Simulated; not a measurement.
In LDA (plane waves, PAW), Ag$_{2}$O in the cubic phase (Pn-3m; Ag on 4c, O on 2a) relaxes to a = 4.637 Å. Ag has 2 nearest neighbours from 2.01 Å (linear); O has 4 nearest neighbours from 2.01 Å (tetrahedral). Against the elements it lies at -33 meV/atom, with no fitted shifts.

The Kohn–Sham gap is 0.11 eV (direct). The valence maximum lies at Γ and the conduction minimum at Γ. The electron mass is 0.59 mₑ (isotropic).

An equation-of-state fit gives a bulk modulus of 103 GPa. The relaxed-ion elastic constants in GPa are C11 = 104, C12 = 103, C44 = -4.1. Without the LO–TO term the highest mode at Γ lies at 74.3 meV.

Measured, for comparison: gap (eV) 1.20 [photoconductivity; temperature not stated; as given in Jiangang He, Cesare Franchini, Journal of Physics Condensed Matter (2017), arXiv:1706.08159] against 0.11 (no spin–orbit coupling); a (Å) 4.745 [0 K or low temperature; 15 K; as given in M. K. Gupta, R. Mittal, S. L. Chaplot et al., Journal of Applied Physics (2014), arXiv:1311.4701] against 4.637; ΔH_f (eV/atom) -0.11 [room temperature; 298 K; as given in arXiv:1811.08952] against -0.03. The calculation is for a static lattice.

The LDA relaxation kept the symmetry of its start. At this level the phase is mechanically unstable. The run is not spin-polarised. The references are the lowest solids computed at this level, not always the standard phases (solids in place of the gases). Spin–orbit coupling is left out wherever it is not named.

Potentials: the later of the program's two PAW sets.
